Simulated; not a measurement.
# C4H3S radical: a spread of methods and bases

Aim: run C4H3S radical under a spread of inputs, and see what each costs and gives.

Computed with an electronic-structure code, Gaussian basis. Level: the settings change from run to run.

## 1. The molecule

The structure was relaxed beforehand with PBE0-D4 in a triple-zeta def2 set.

SMILES `[c]1ccsc1`, 8 atoms, charge 0, spin multiplicity 2.

Atoms are counted from 1 here; the program's logs count them from 0.

Bond lengths: C1–C2 1.404 Å, C1–C5 1.345 Å, C2–C3 1.367 Å, C2–H6 1.080 Å, C3–S4 1.708 Å, C3–H7 1.080 Å, S4–C5 1.724 Å, C5–H8 1.078 Å. Angles: C2–C1–C5 117.7°, C1–C2–C3 109.4°, C1–C2–H6 125.9°, C3–C2–H6 124.7°, C2–C3–S4 112.2°, C2–C3–H7 127.9°, S4–C3–H7 119.9°, C3–S4–C5 92.8°, C1–C5–S4 108.0°, C1–C5–H8 131.0°, S4–C5–H8 121.1°.

## 2. B97M-V/cc-pVDZ

Set apart from the defaults: restricted open-shell orbitals, atoms shaken by 0.15 Å, a point charge of 2.00 e beside it.

Contents of in.yaml:

```yaml
crystal:
  periodic: [false, false, false]
  atoms:
    - {symbol: C, position_ang: [-0.579220, 0.412789, 0.377792]}
    - {symbol: C, position_ang: [0.213243, 0.821346, 0.784258]}
    - {symbol: C, position_ang: [1.204067, 0.177751, 0.103438]}
    - {symbol: S, position_ang: [0.314449, -1.287454, -1.048278]}
    - {symbol: C, position_ang: [-1.012987, -0.429492, -0.569279]}
    - {symbol: H, position_ang: [1.028065, 1.527409, 1.137316]}
    - {symbol: H, position_ang: [2.247290, 0.133817, -0.198303]}
    - {symbol: H, position_ang: [-2.259827, -0.653720, -0.597257]}
basis:
  gaussian: {orbitals: cc-pVDZ, point_charges: [{charge: 2.00, position_ang: [6.455, -0.915, 0.129]}]}
magnetization: {spin_polarized: false, initial_magnetization: 1}
hamiltonian: {xc: {name: B97M-V}}
output: {forces: true}
```

Run with:

```console
$ dft run in.yaml --threads 4 --pin off --events-out ev --progress --plain --max-ram 10444MiB
```

The program printed, shortened:

```text
Functional definition: B97M-V
  name "B97M-V"
  cite "Mardirossian & Head-Gordon, J. Chem. Phys. 142, 074111 (2015) doi:10.1063/1.4907719"
  cite "Becke, J. Chem. Phys. 107, 8554 (1997) doi:10.1063/1.475007"
  cite "Vydrov & Van Voorhis, J. Chem. Phys. 133, 244103 (2010) doi:10.1063/1.3521275"
  # Of w^i u^j: cxij and so on, Table III.
[...]
  gx(w, u) = cx00 + cx01*u + cx02*u^2 + (cx10 + cx11*u)*w
  gss(w, u) = css00 + css02*u^2 + css10*w + (css32*w^3 + css42*w^4)*u^2
  gos(w, u) = cos00 + cos01*u + cos03*u^3 + cos10*w + cos32*w^3*u^2
[...]
      + integral(e_c_pw_mod_opposite_spin*gos(b97_w_opposite, b97_u_opposite)) + vv10(b, c)
1145 factors; their error is unknown
[...]
mean field -15014.69009540 eV, -551.7796836833 hartree, gradient 3.3e-5 eV, S^2 0.750000; 3 other end points of the search recorded, 0 dependent functions left out
[...]
reference -15014.69013942 eV, -551.7796853011 hartree; 22, 21 occupied and 67, 68 virtual orbitals, 1145 factors
Total energy: -15014.69013942 eV, -551.7796853011 hartree
Atom 0 at    -0.579220     0.412789     0.377792 Å, force   -53.255371   -21.751642   -22.841700 eV/Å
Atom 1 at     0.213243     0.821346     0.784258 Å, force    50.682082    25.098638    23.571452 eV/Å
Atom 2 at     1.204067     0.177751     0.103438 Å, force     3.735270    -6.251851    -3.816143 eV/Å
Atom 3 at     0.314449    -1.287454    -1.048278 Å, force     2.787302     1.811684     0.722147 eV/Å
Atom 4 at    -1.012987    -0.429492    -0.569279 Å, force    -6.853620    -0.744169     1.213805 eV/Å
Atom 5 at     1.028065     1.527409     1.137316 Å, force    -2.090158     0.913176     1.262402 eV/Å
Atom 6 at     2.247290     0.133817    -0.198303 Å, force     1.170432     0.773418     0.429233 eV/Å
Atom 7 at    -2.259827    -0.653720    -0.597257 Å, force     3.968094     0.141341    -0.524190 eV/Å
Dipole moment:    -0.511319     0.130271     0.092147 e Å
```

Run time: 8.5 s. Hardware: 4 threads of Arm Neoverse V2, shared host.

Largest force 61.895 eV/Å, dipole 2.57 D.

## 3. revPBE/aug-pcseg-2

Options: atoms shaken by 0.15 Å.

Contents of in.yaml:

```yaml
crystal:
  periodic: [false, false, false]
  atoms:
    - {symbol: C, position_ang: [-1.164973, 0.386576, 0.436778]}
    - {symbol: C, position_ang: [0.279291, 0.744733, 0.722165]}
    - {symbol: C, position_ang: [1.125873, 0.163802, 0.005109]}
    - {symbol: S, position_ang: [0.219785, -0.990212, -1.279285]}
    - {symbol: C, position_ang: [-1.407532, -0.368312, -0.408352]}
    - {symbol: H, position_ang: [0.765828, 1.875414, 1.448242]}
    - {symbol: H, position_ang: [2.385122, -0.333293, -0.188822]}
    - {symbol: H, position_ang: [-2.171426, -0.889987, -0.779237]}
basis:
  gaussian: {orbitals: aug-pcseg-2}
magnetization: {spin_polarized: true, initial_magnetization: 1}
hamiltonian: {xc: {name: revPBE}}
output: {forces: true}
```

Launched as before.

The program printed, shortened:

```text
Functional definition: revPBE
  name "revPBE"
  cite "Zhang & Yang, Phys. Rev. Lett. 80, 890 (1998) doi:10.1103/PhysRevLett.80.890"
  cite "Perdew, Burke & Ernzerhof, Phys. Rev. Lett. 77, 3865 (1996) doi:10.1103/PhysRevLett.77.3865"
[...]
1315 factors; their error is unknown
[...]
mean field -15023.98390100 eV, -552.1212247396 hartree, gradient 4.8e-5 eV, S^2 0.758141; 1 other end points of the search recorded, 0 dependent functions left out
[...]
reference -15023.98398674 eV, -552.1212278905 hartree; 22, 21 occupied and 281, 282 virtual orbitals, 1315 factors
Total energy: -15023.98398674 eV, -552.1212278905 hartree
Atom 0 at    -1.164973     0.386576     0.436778 Å, force     5.608907     9.826791    10.360163 eV/Å
Atom 1 at     0.279291     0.744733     0.722165 Å, force    -3.079842     6.745637     5.557121 eV/Å
Atom 2 at     1.125873     0.163802     0.005109 Å, force     6.577178    -6.941581    -6.241862 eV/Å
Atom 3 at     0.219785    -0.990212    -1.279285 Å, force    -0.221039     1.472580     2.048661 eV/Å
Atom 4 at    -1.407532    -0.368312    -0.408352 Å, force    -0.082714    -8.279701    -9.684648 eV/Å
Atom 5 at     0.765828     1.875414     1.448242 Å, force    -1.840222    -3.609637    -1.740390 eV/Å
Atom 6 at     2.385122    -0.333293    -0.188822 Å, force    -3.723354     2.577892     1.159707 eV/Å
Atom 7 at    -2.171426    -0.889987    -0.779237 Å, force    -3.238913    -1.791981    -1.458752 eV/Å
Dipole moment:     0.069712     0.009124     0.031790 e Å
```

It took 7.5 s on 4 threads of Arm Neoverse V2, shared host.

Largest force 15.341 eV/Å, dipole 0.37 D, ⟨S²⟩ 0.758.

## 4. rPW86-PBE/6-31G*

This run has charge +1, multiplicity 1, atoms shaken by 0.15 Å, D3(BJ) with three-body dispersion, relativity set to none.

Contents of in.yaml:

```yaml
crystal:
  periodic: [false, false, false]
  atoms:
    - {symbol: C, position_ang: [-0.868200, 0.309943, 0.526352]}
    - {symbol: C, position_ang: [0.369589, 0.833566, 0.512205]}
    - {symbol: C, position_ang: [1.163653, -0.280515, 0.051079]}
    - {symbol: S, position_ang: [0.183143, -1.055354, -0.933787]}
    - {symbol: C, position_ang: [-1.409700, -0.478228, -0.399339]}
    - {symbol: H, position_ang: [0.733754, 1.799618, 1.162697]}
    - {symbol: H, position_ang: [2.105861, -0.068249, -0.211479]}
    - {symbol: H, position_ang: [-2.121757, -0.750654, -0.738526]}
basis:
  gaussian: {orbitals: "6-31G*"}
total_charge: 1
hamiltonian: {xc: {name: rPW86-PBE}, dispersion: d3bjatm, pseudopotentials: {relativity: none}}
output: {forces: true}
```

Launched as before.

The program printed, shortened:

```text
Functional definition: rPW86-PBE
  name "rPW86-PBE"
  cite "Murray, Lee & Langreth, J. Chem. Theory Comput. 5, 2754 (2009) doi:10.1021/ct900365q"
  cite "Perdew, Burke & Ernzerhof, Phys. Rev. Lett. 77, 3865 (1996) doi:10.1103/PhysRevLett.77.3865"
  parent pbe
[...]
990 factors; their error is unknown
[...]
mean field -15035.45884211 eV, -552.5429210475 hartree, gradient 3.3e-5 eV, S^2 0.000000; 1 other end points of the search recorded, 0 dependent functions left out
[...]
reference -15035.45891585 eV, -552.5429237575 hartree; 21, 21 occupied and 64, 64 virtual orbitals, 990 factors
Total energy: -15035.66774078 eV, -552.5505979321 hartree
Atom 0 at    -0.868200     0.309943     0.526352 Å, force    -1.157685    -0.251867    -1.503183 eV/Å
Atom 1 at     0.369589     0.833566     0.512205 Å, force     3.224499     2.823205     5.073420 eV/Å
Atom 2 at     1.163653    -0.280515     0.051079 Å, force    -2.150122     4.854237     2.677279 eV/Å
Atom 3 at     0.183143    -1.055354    -0.933787 Å, force    -3.170408    -5.074421    -3.761492 eV/Å
Atom 4 at    -1.409700    -0.478228    -0.399339 Å, force    16.762562     6.691942     7.771963 eV/Å
Atom 5 at     0.733754     1.799618     1.162697 Å, force    -0.757260    -2.340220    -1.773962 eV/Å
Atom 6 at     2.105861    -0.068249    -0.211479 Å, force     4.166669     0.061936    -0.808496 eV/Å
Atom 7 at    -2.121757    -0.750654    -0.738526 Å, force   -16.918254    -6.764813    -7.675528 eV/Å
Dipole moment:    -0.053558     0.338179     0.089691 e Å
```

It took 1.8 s on 4 threads of Arm Neoverse V2, shared host.

Largest force 19.771 eV/Å.

## 5. r2SCANh/pcseg-2

This run has a grid of angular degree 47, relativity set to scalar.

Contents of in.yaml:

```yaml
crystal:
  periodic: [false, false, false]
  atoms:
    - {symbol: C, position_ang: [-0.997166, 0.465468, 0.440806]}
    - {symbol: C, position_ang: [0.359948, 0.740659, 0.672986]}
    - {symbol: C, position_ang: [1.129387, -0.087089, -0.096574]}
    - {symbol: S, position_ang: [0.185515, -1.143135, -1.050274]}
    - {symbol: C, position_ang: [-1.295269, -0.503655, -0.442675]}
    - {symbol: H, position_ang: [0.748265, 1.486961, 1.350928]}
    - {symbol: H, position_ang: [2.207156, -0.130556, -0.152137]}
    - {symbol: H, position_ang: [-2.245740, -0.885650, -0.778761]}
basis:
  gaussian: {orbitals: pcseg-2, final_grid: {core_spheres: 20, valence_spheres: 16, degree: 47}}
magnetization: {spin_polarized: true, initial_magnetization: 1}
hamiltonian: {xc: {name: r2SCANh}, pseudopotentials: {relativity: scalar}}
output: {forces: true}
```

The command is unchanged.

The program printed, shortened:

```text
Functional definition: r2SCANh
  name "r2SCANh"
  cite "Bursch, Neugebauer, Ehlert & Grimme, J. Chem. Phys. 156, 134105 (2022) doi:10.1063/5.0086040"
  cite "Furness, Kaplan, Ning, Perdew & Sun, J. Phys. Chem. Lett. 11, 8208 (2020) doi:10.1021/acs.jpclett.0c02405"
  cite "Furness, Kaplan, Ning, Perdew & Sun, J. Phys. Chem. Lett. 11, 9248 (2020) doi:10.1021/acs.jpclett.0c03077"
  parent r2scan
[...]
1046 factors; their error is unknown
[...]
mean field -15056.10819298 eV, -553.3017706952 hartree, gradient 8.5e-5 eV, S^2 0.763148; 0 other end points of the search recorded, 0 dependent functions left out
[...]
reference -15056.10820634 eV, -553.3017711864 hartree; 22, 21 occupied and 174, 175 virtual orbitals, 1046 factors
Total energy: -15056.10820634 eV, -553.3017711864 hartree
Relativity: scalar
Atom 0 at    -0.997166     0.465468     0.440806 Å, force     0.043262     0.022552     0.019800 eV/Å
Atom 1 at     0.359948     0.740659     0.672986 Å, force    -0.040164     0.075646     0.070081 eV/Å
Atom 2 at     1.129387    -0.087089    -0.096574 Å, force     0.158105     0.020897     0.016573 eV/Å
Atom 3 at     0.185515    -1.143135    -1.050274 Å, force     0.023705    -0.059137    -0.054163 eV/Å
Atom 4 at    -1.295269    -0.503655    -0.442675 Å, force    -0.153373    -0.016228    -0.012842 eV/Å
Atom 5 at     0.748265     1.486961     1.350928 Å, force    -0.031008    -0.077232    -0.070092 eV/Å
Atom 6 at     2.207156    -0.130556    -0.152137 Å, force    -0.109487    -0.001552     0.000036 eV/Å
Atom 7 at    -2.245740    -0.885650    -0.778761 Å, force     0.108960     0.035054     0.030607 eV/Å
Dipole moment:     0.117276    -0.012123    -0.012852 e Å
```

Wall time 8.5 s (4 threads of Arm Neoverse V2, shared host); peak memory 0.59 GiB.

Largest force 0.160 eV/Å, dipole 0.57 D, ⟨S²⟩ 0.763.

(Continued in part 2 of 2.)
